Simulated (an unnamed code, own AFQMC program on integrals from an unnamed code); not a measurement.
# SiH₃− (singlet): quantum Monte Carlo beside coupled cluster at distance Si1–H2 = 2.813 Å, 6-31++G**, part 2 of 2

unnamed code, Gaussian basis, and an in-house AFQMC program on its integrals; all values are calculated; 6-31++G**, frozen cores.

## Step 13: CCSD(T) on UHF

in.yaml reads:

```yaml
crystal:
  periodic: [false, false, false]
  atoms:
    - {symbol: Si, position_ang: [-0.034699, 0.000005, -0.102372]}
    - {symbol: H, position_ang: [2.341440, -0.000347, 1.403261]}
    - {symbol: H, position_ang: [-0.687123, 1.130409, 0.724637]}
    - {symbol: H, position_ang: [-0.687453, -1.130213, 0.724629]}
basis:
  gaussian: {orbitals: "6-31++G**"}
total_charge: -1
magnetization: {spin_polarized: true, initial_magnetization: 0}
correlation: {method: ccsd_t, electrons: outside_noble_gas, hamiltonian_folder: ham}
```

On the command line:

```bash
$ dft run in.yaml --threads 1 --pin off --events-out ev --progress --plain --max-ram 1382MiB
```

What it wrote, shortened:

```text
Functional definition: HF
  name "HF"
  cite "Fock, Z. Phys. 61, 126 (1930) doi:10.1007/BF01340294"
  parent pbe
[...]
362 factors; integrals over basis functions are off by at most 4.6e-4 eV
[...]
mean field -7906.02698822 eV, -290.5411329197 hartree, gradient 1.8e-6 eV, S^2 0.524834; 7 other end points of the search recorded, 0 dependent functions left out
determinant -7906.02698822 eV, -290.5411329197 hartree, with singles and doubles -7909.66263823 eV, -290.6747405932 hartree
determinant -7904.11646960 eV, -290.4709226551 hartree, with singles and doubles -7907.54285621 eV, -290.5968400407 hartree
determinant -7905.90021024 eV, -290.5364739147 hartree, with singles and doubles -7909.71205445 eV, -290.6765566057 hartree
5 core orbitals not correlated: weight in the atoms' cores, before any rotation towards them, 1.000 or more for the frozen orbitals, at most 0.000 for the correlated occupied ones
reference -7906.02698822 eV, -290.5411329197 hartree; 4, 4 occupied and 32, 32 virtual orbitals, 362 factors
second order -2.62562261 eV of doubles, -0.00000000 eV of singles
cycle   1  -3.62172054 eV  change   -1.2e-1 eV  update   2.6e-2
[...]
cycle  14  -3.65974484 eV  change   -2.9e-6 eV  update   5.7e-6
perturbative correction -0.12593296 eV, -0.0046279507 hartree
Total energy: -7909.81266602 eV, -290.6802540126 hartree
```

It took 1.9 s on 1 thread of Arm Neoverse V2, shared host.

From the report: ⟨S²⟩ of the determinant 0.525 (pure singlet: 0.00); correlation -3.7857 eV; T1 0.091; largest double amplitude 0.13. The determinant is far from a pure spin state, so its energy mixes those of several spin states (harmless only where they are near-degenerate, as at dissociation).

This run also writes the integrals to the folder ham.

## Step 14: CCSDT(Q) on UHF

in.yaml: that of step 13 with these lines changed.

```diff
@@ -11,2 +11,2 @@
 magnetization: {spin_polarized: true, initial_magnetization: 0}
-correlation: {method: ccsd_t, electrons: outside_noble_gas, hamiltonian_folder: ham}
+correlation: {method: ccsdt_q, electrons: outside_noble_gas}
```

Launched as before.

What it wrote, shortened:

```text
Functional definition: HF
  name "HF"
  cite "Fock, Z. Phys. 61, 126 (1930) doi:10.1007/BF01340294"
  parent pbe
[...]
661 factors; integrals over basis functions are off by at most 1.8e-7 eV
[...]
mean field -7906.02708796 eV, -290.5411365850 hartree, gradient 1.6e-6 eV, S^2 0.524857; 9 other end points of the search recorded, 0 dependent functions left out
determinant -7906.02708796 eV, -290.5411365850 hartree, with singles and doubles -7909.64597200 eV, -290.6741281206 hartree
determinant -7904.11655679 eV, -290.4709258594 hartree, with singles and doubles -7907.50464510 eV, -290.5954358084 hartree
determinant -7903.64739499 eV, -290.4536844811 hartree, with singles and doubles -7907.12516904 eV, -290.5814903203 hartree
determinant -7902.72947016 eV, -290.4199513658 hartree, with singles and doubles -7905.73044412 eV, -290.5302351247 hartree
determinant -7905.90029209 eV, -290.5364769226 hartree, with singles and doubles -7909.71215639 eV, -290.6765603519 hartree
5 core orbitals not correlated: weight in the atoms' cores, before any rotation towards them, 1.000 or more for the frozen orbitals, at most 0.000 for the correlated occupied ones
reference -7906.02708796 eV, -290.5411365850 hartree; 4, 4 occupied and 32, 32 virtual orbitals, 661 factors
second order -2.62565925 eV of doubles, -0.00000000 eV of singles
cycle   1  -3.12453200 eV  change   -5.0e-1 eV  update   7.8e-2
[...]
cycle  25  -3.83778058 eV  change    2.3e-7 eV  update   1.5e-7
perturbative correction -0.00576708 eV, -0.0002119362 hartree
Total energy: -7909.87063562 eV, -290.6823843561 hartree
```

It took 12 s on 1 thread of Arm Neoverse V2, shared host.

From the report: ⟨S²⟩ of the determinant 0.525 (pure singlet: 0.00); correlation -3.8435 eV; T1 0.107; largest double amplitude 0.16. The determinant is far from a pure spin state, so its energy mixes those of several spin states (harmless only where they are near-degenerate, as at dissociation).

## Step 15: Phaseless AFQMC, single-determinant trial on UHF

It reads the integrals that the CCSD(T) run on this determinant wrote.

On the command line:

```bash
$ afqmc ham --method phaseless --trial hf --walkers 120 --populations 1 --least-time 40 --time-step 0.005 --steps-per-block 20 --equilibration-blocks 160 --max-blocks 600 --target-error 0.00204 --factor-cut 1e-05 --start spin_pure --seed 7090 --taylor-order 6
```

What it wrote:

```text
orbitals 36  electrons 4 4  factors 263 of 362
reference energy -290.54113292 Eh
CCSD correlation -0.13449299 Eh in 17 cycles, weight of the determinant in the CISD state 0.7471
energy of the start -290.549827 Eh
 block  time / (1/Eh)  mean weight  energy / Eh
     1     0.100  1.0010  -290.571109
     2     0.200  1.0007  -290.589926
     3     0.300  1.0009  -290.604226
     4     0.400  1.0020  -290.612638
     5     0.500  1.0007  -290.621540
     6     0.600  1.0005  -290.626133
     7     0.700  1.0014  -290.631167
     8     0.800  1.0008  -290.638374
     9     0.900  1.0007  -290.642289
    10     1.000  1.0003  -290.648260
    15     1.500  1.0008  -290.663826
    29     2.900  0.9996  -290.680394
    43     4.300  0.9991  -290.690337
    57     5.700  1.0004  -290.673075
    71     7.100  1.0022  -290.667052
    85     8.500  1.0019  -290.667841
    99     9.900  1.0009  -290.686617
   113    11.300  0.9985  -290.684391
   127    12.700  1.0000  -290.662354
   141    14.100  1.0006  -290.674610
   155    15.500  0.9995  -290.674191
   169    16.900  0.9997  -290.683153
   183    18.300  0.9994  -290.656198
   197    19.700  1.0006  -290.688690
   211    21.100  1.0001  -290.686655
   225    22.500  0.9986  -290.682433
   239    23.900  1.0015  -290.680542
   253    25.300  0.9998  -290.680327
   267    26.700  0.9991  -290.686579
   281    28.100  0.9997  -290.685681
   295    29.500  0.9999  -290.697984
   309    30.900  1.0002  -290.707690
   323    32.300  0.9999  -290.689022
   337    33.700  0.9995  -290.677231
   351    35.100  0.9992  -290.677767
   365    36.500  0.9990  -290.670816
   379    37.900  1.0011  -290.678360
   393    39.300  0.9998  -290.667093
   407    40.700  1.0003  -290.665837
   421    42.100  1.0000  -290.673173
   435    43.500  0.9988  -290.693774
   449    44.900  0.9998  -290.675500
   463    46.300  0.9998  -290.677868
   477    47.700  0.9988  -290.688876
   491    49.100  0.9983  -290.697891
   505    50.500  1.0015  -290.679791
   519    51.900  1.0017  -290.692911
   533    53.300  1.0001  -290.673297
   547    54.700  1.0003  -290.693981
blocks merged  error / Eh  count
     1  0.000601  400
     2  0.000830  200
     4  0.001144  100
     8  0.001531  50
    16  0.001880  25
    32  0.002345  12
energy -290.682588 +/- 0.001880 Eh
```

Energy -7909.8762 ± 0.0512 eV. Caveats: constraint bias not in the error. The error still grows with block length (0.0417 to 0.0638 eV), so the bar may be too small.

## Step 16: AFQMC on the ladder

On the RHF determinant, counted from CCSDT(Q) (a yardstick, not exact):

```tsv
level	energy (eV)	from CCSDT(Q) (kcal/mol)	statistical error (kcal/mol)
HF	-7905.9002	+91.53	
MP2	-7908.7877	+24.94	
CCSD	-7909.7123	+3.62	
CCSD(T)	-7909.8371	+0.74	
CCSDT(Q)	-7909.8693	0.00	
Phaseless AFQMC, single-determinant trial, step 0.005, 120 walkers	-7909.9529	-1.93	1.82
```

On the UHF determinant, counted from CCSDT(Q) (a yardstick, not exact):

```tsv
level	energy (eV)	from CCSDT(Q) (kcal/mol)	statistical error (kcal/mol)
HF	-7906.0270	+88.64	
MP2	-7908.6526	+28.09	
CCSD	-7909.6867	+4.24	
CCSD(T)	-7909.8127	+1.34	
CCSDT(Q)	-7909.8706	0.00	
Phaseless AFQMC, single-determinant trial, step 0.005, 120 walkers	-7909.8762	-0.13	1.18
```

The functionals' totals stand on their own zeros and serve differences with other points: PBE -7919.290 eV; r2SCAN -7922.576 eV; PBE0 -7919.910 eV; B3LYP -7924.312 eV; wB97M-V -7922.451 eV; B2PLYP -7919.497 eV.

## Step 17: Results

What follows sums up all 2 parts.

| quantity | value |
| --- | --- |
| CCSD(T) on RHF from CCSDT(Q) | +0.74 kcal/mol |
| Phaseless AFQMC, single-determinant trial on RHF from CCSDT(Q) | -1.93 ± 1.82 kcal/mol |
| CCSD(T) on UHF from CCSDT(Q) | +1.34 kcal/mol |
| Phaseless AFQMC, single-determinant trial on UHF from CCSDT(Q) | -0.13 ± 1.18 kcal/mol |

Error bars are statistical and leave out the constraint, the time step and what remains of the start.
